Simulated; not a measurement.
An unnamed-code run. Input:

Unnamed-code input:
```yaml
crystal:
  lattice:
    - [1.6589269097, -5.1518091704, 0.0]
    - [1.6589269097, 5.1518091704, 0.0]
    - [0.0, 0.0, 4.1935609012]
  atoms:
    - { symbol: P, position: [0.3948141461, 0.6051858539, 0.5728235974] }
    - { symbol: P, position: [0.6051858539, 0.3948141461, 0.4271764026] }
    - { symbol: P, position: [0.8948141461, 0.1051858539, 0.9271764026] }
    - { symbol: P, position: [0.1051858539, 0.8948141461, 0.0728235974] }
kpoints:
  mp_grid: { grid: [13, 13, 10] }
  band_path:
    path:
      - [[0.0, 0.0, 0.0], [-0.5, 0.5, 0.0], [-0.2759223862, 0.7240776138, 0.0]]  # Γ-Y-C_0
      - [[0.2759223862, 0.2759223862, 0.0], [0.0, 0.0, 0.0], [0.0, 0.0, 0.5], [0.2759223862, 0.2759223862, 0.5]]  # Σ_0-Γ-Z-A_0
      - [[-0.2759223862, 0.7240776138, 0.5], [-0.5, 0.5, 0.5], [-0.5, 0.5, 0.0]]  # E_0-T-Y
      - [[0.0, 0.0, 0.0], [0.0, 0.5, 0.0], [0.0, 0.5, 0.5], [0.0, 0.0, 0.5], [-0.5, 0.5, 0.5]]  # Γ-S-R-Z-T
    npoints: 10
basis: { xc_grid: 2 }
hamiltonian:
  xc: pbesol
  pseudopotentials: { kind: paw }
scf:
  n_extra_bands: 8
  convergence: { dr2_threshold: 0.0000000001 }
  occupations: { method: gaussian, width: 0.05 }
checkpoint: { write: metal.run }
output:
  forces: true
  stress: true
  eigenvalues: true
  cutoff_correction: 700 eV
  dos:
    e_range: [-15.0, 12.0]
    de: 0.05
    nscf_kmesh: { grid: [20, 20, 15] }
    projected: { site_lists: { cell: [P] } }
```

Output (shortened):

```
Pseudopotentials: kind: paw
Pseudopotential: P, paw, valence charge 5
Functional definition: PBEsol
Crystal: 4 atoms, lattice volume = 71.680 Å³
Basis set: ecut = 420 eV, 1403 PW (Γ), exchange–correlation on 80×80×60 points (8 copies of the dense FFT grid, shifted against one another)
Bands: 18, of which v1, the nominal top of the filled ones, is band 10 counted from 1 (9 counted from 0)
Symmetry: 8 space group operations
Space group: Cmce (ITA 64), of the structure as read, at distance tolerance 4.2e-5 Å
k-points: 294 of 1690
PAW frozen core: P, regenerated for the run's functional, and the local potential with it
Initial wavefunctions: pseudopotential atomic-orbital guess
Eigensolver: davidson
Functional: x = pbesol(κ = 0.804, μ = 0.12345679012345678), c = pbesol(β = 0.046)
SCF iter   1: F=—  HF=-2960.147844 eV  |F-HF|=—  |Δ(HF+E_count)|=         —  Δρ=4.00e-3  dr2=9.68e-3  ethr=1.77e-3  ⟨swp⟩=7.5  Hψ=36365  notcnv=0  defer=49
all-band conjugate gradients solve this SCF's bands
preconditioner: auto → Kerker (q_TF=auto, 2.205 Å⁻¹)
SCF iter   2: F=—  HF=-2960.146509 eV  |F-HF|=—  |Δ(HF+E_count)|=   1.34e-3  Δρ=2.43e-3  dr2=3.78e-3  ethr=4.84e-5  ⟨swp⟩=2.6  Hψ=10550  notcnv=0  defer=331
SCF iter   3: F=—  HF=-2960.145895 eV  |F-HF|=—  |Δ(HF+E_count)|=   6.15e-4  Δρ=3.90e-4  dr2=1.85e-4  ethr=1.89e-5  ⟨swp⟩=2.7  Hψ=7293  notcnv=0  defer=331
SCF iter   4: F=—  HF=-2960.145873 eV  |F-HF|=—  |Δ(HF+E_count)|=   2.15e-5  Δρ=2.00e-4  dr2=5.02e-5  ethr=9.23e-7  ⟨swp⟩=2.4  Hψ=6017  notcnv=0  defer=331
SCF iter   5: F=—  HF=-2960.145866 eV  |F-HF|=—  |Δ(HF+E_count)|=   7.01e-6  Δρ=2.85e-5  dr2=5.99e-7  ethr=2.51e-7  ⟨swp⟩=2.0  Hψ=6395  notcnv=0  defer=331
SCF iter   6: F=—  HF=-2960.145867 eV  |F-HF|=—  |Δ(HF+E_count)|=   4.04e-7  Δρ=6.59e-6  dr2=4.54e-8  ethr=3.00e-9  ⟨swp⟩=2.4  Hψ=7315  notcnv=0  defer=331
SCF iter   7: F=—  HF=-2960.145867 eV  |F-HF|=—  |Δ(HF+E_count)|=   1.13e-9  Δρ=2.45e-6  dr2=7.95e-9  ethr=2.27e-10  ⟨swp⟩=2.4  Hψ=7276  notcnv=0  defer=331
SCF iter   8: F=—  HF=-2960.145867 eV  |F-HF|=—  |Δ(HF+E_count)|=   1.14e-9  Δρ=6.57e-7  dr2=8.59e-10  ethr=3.98e-11  ⟨swp⟩=2.9  Hψ=6448  notcnv=0  defer=331
SCF iter   9: F=-2960.145867 eV  HF=-2960.145867 eV  |F-HF|=5.18e-11  |Δ(HF+E_count)|=  2.20e-10  Δρ=2.09e-7  dr2=6.59e-11  ethr=1.00e-12  ⟨swp⟩=11.1  Hψ=29061  notcnv=0
SCF 1 converged in 9 iterations: F = -2960.145867 eV  dr2 = 6.59e-11
NSCF: frozen V_eff on 114 k-points
NSCF: frozen V_eff on 888 k-points
SCF converged after 9 iterations
Free energy (F): -2960.145867 eV
Harris-Foulkes:  -2960.145867 eV  (|F-HF|=5.18e-11)
Internal energy: -2960.145603 eV  (E = F + TS)
E sigma→0 (E₀):  -2960.145735 eV
Entropy (-TS):   -0.000264 eV (-0.066 meV/atom)
Estimated correction to a cutoff of 700 eV: -0.002669 eV
Fermi energy:    8.249823 eV
--- Per-component energies (eV) ---
  E_band       = 29.991143
  E_kinetic    = 280.763299
  E_local      = -235.317405  (includes V_loc(G=0)·N_el)
  E_nonlocal   = 136.258985
  E_hartree    = 60.764412
  E_xc         = -243.906832
  E_vxc        = -242.690483  (∫ρ·V_xc dr)
  E_paw        = -2216.427678  (= ΣΔE_a)
  E_vpaw       = -30.552146  (= ΣTr[D̂ρ^β])
  E_aug_tail   = 0.000012  (compensation charges beyond the density's cutoff)
  E_ewald      = -742.464780
  E_core_change = 0.184384  (= ΣΔE_core)
  E_smearing   = -0.000264  (= −TS)
  E_closure    = 0.000000  (closes the sum)
  Σ components = -2960.145867   (vs F -2960.145867, Δ=0.00e0)
  [band-id]    e_kinetic+e_local+e_nonlocal+2·e_hartree+e_vxc+e_vpaw+e_augmentation_tail = 29.991086   (vs E_band 29.991143, Δ=-5.70e-5)
--- Forces (eV/Å), atoms counted from 1 ---
  atom   1  P      0.00000000    -0.00008308    -0.00054148
  atom   2  P      0.00000000     0.00008308     0.00054148
  atom   3  P      0.00000000    -0.00008308     0.00054148
  atom   4  P      0.00000000     0.00008308    -0.00054148
  max |Σ_I F_I| component: 2.78e-17 eV/Å
--- Stress (GPa, compression-positive) ---
        0.005646       0.000000       0.000000
        0.000000       0.001695       0.000000
        0.000000       0.000000       0.000159
  P = ⅓ Tr σ = 0.0025 GPa (0.025 kbar)
  The stress holds the Pulay correction. Without it, at fixed plane waves, as pw.x and ABINIT print it: P = -0.0322 GPa
  The stress includes an estimate of the error left by incomplete SCF convergence (largest component 0.0001 GPa).
--- Band table (eV; the first three rows and the last of 294) ---
  k-point 0: bands = ["-7.7054", "-4.4204", "-0.8917", "1.0121", "3.1539", "3.9931", "4.2154", "5.3676", "5.6701", "6.9414", "9.2052", "9.4199", "10.1409", "11.6577", "13.7273", "14.5563", "15.3649", "15.4521"]
  k-point 1: bands = ["-7.6398", "-4.4847", "-1.0309", "1.0358", "3.4013", "3.4764", "4.2653", "5.6712", "6.0195", "6.5340", "9.2670", "9.8712", "10.0919", "11.4195", "13.2675", "14.1781", "15.3858", "15.9120"]
  k-point 2: bands = ["-7.4448", "-4.7044", "-1.2484", "1.0236", "2.6307", "4.2232", "4.4103", "5.6598", "5.7649", "7.0228", "9.5157", "9.8834", "10.7073", "10.9395", "12.4359", "13.8579", "15.2636", "16.4178"]
  k-point 293: bands = ["-6.0322", "-6.0322", "-1.5694", "-1.5694", "5.1317", "5.1317", "5.7356", "5.7356", "7.0004", "7.0004", "9.5756", "9.5756", "10.9477", "10.9477", "11.0604", "11.0604", "14.8029", "14.8029"]
  band table: 18 of 18 bands, residual norms ≤ 1.0e-3 eV
```

Cost: roughly 80 core-seconds on shared cores.

The PBEsol relaxation kept the symmetry of its start. A crystal of weakly bound layers computed without a dispersion correction: the cell and the soft elastic constants depend strongly on that. The measured gap of black phosphorus is 0.35 eV (temperature not stated; as given in arXiv:1807.05623), which this level misses.

Potentials: the later of the program's two PAW sets.

The unnamed code is a plane-wave DFT program.
